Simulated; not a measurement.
Species: CH3S (charge 0, doublet). SMILES: C[S]
Geometry from a B3LYP-D3(BJ)/def2-TZVP optimisation:
```xyz
5

C     -0.0139     1.1056     0.0124
S      0.0013    -0.6916    -0.0079
H      1.0336     1.4242     0.0401
H     -0.5062     1.4939     0.9033
H     -0.4650     1.5146    -0.8909
```
Charge 0, spin multiplicity 2.

HF/6-31G* beside other levels, property by property. Conventions: spin-orbit terms left out; 6-31G* and kin with 6d, 5d where marked; frozen cores in correlated levels; dispersion terms only where a functional's name holds one; atomisation electronic, to ground-state atoms; UHF or UKS for open shells; non-relativistic; each state is the SCF solution reached for its charge and spin. CBS marks a two-point X^-3 extrapolation of the correlation energy; Hartree-Fock from the larger set. The bracket is a focal-point correction in the basis named. First-principles rows: single points at B3LYP-D3(BJ) geometries, with unscaled harmonic terms from B3LYP/6-31G* at its own minima, enthalpies of formation by atomisation with measured atoms. Anions need diffuse functions, which STO-3G, LANL2DZ, def2-SVP, cc-pVDZ and Pople sets without + lack.

Measured values: G2/97 table in ASE (Curtiss et al.); they hold spin-orbit and core effects, anharmonicity. Coupled cluster is a level with limits of its own, used here on species with T1 under 0.025 (0.045 for open shells) and stable references: RI-MP2/CBS(aug-cc-pV(T+d)Z,aug-cc-pV(Q+d)Z)+[CCSD(T)-MP2]/aug-cc-pV(T+d)Z.

```tsv
property	HF/6-31G*	PBE/6-31G*	B3LYP/6-31G*	PBE0/def2-TZVPD	to compare with
atomisation energy (kcal/mol)	282.2	389.3	381.2	384.0	382.3 coupled cluster
vertical electron affinity to the singlet (eV)	0.31	1.24	1.28	1.69	1.86 coupled cluster
vertical ionisation energy to the triplet (eV)	8.18	9.09	9.23	9.20	9.35 coupled cluster
enthalpy of formation at 298 K (kcal/mol)	129.1	22.0	30.1	27.2	29.8 measured
```

As the rows show:
- atomisation energy: HF/6-31G* lies 100.1 kcal/mol below coupled cluster.
- vertical electron affinity to the singlet: HF/6-31G* lies 1.55 eV below coupled cluster.
- vertical ionisation energy to the triplet: HF/6-31G* lies 1.17 eV below coupled cluster.
- enthalpy of formation at 298 K: HF/6-31G* lies 99.3 kcal/mol above the measured value.

The properties are those with a value to compare with, at most eight drawn at random. No case is left out for the size of its miss. Left out are saddle points of the reference geometry, anions that the best level run finds unbound, excited spin states, species near biochemistry, cases with under five habitual levels, runs that failed or whose electronic state is in doubt, and table entries that another table contradicts.
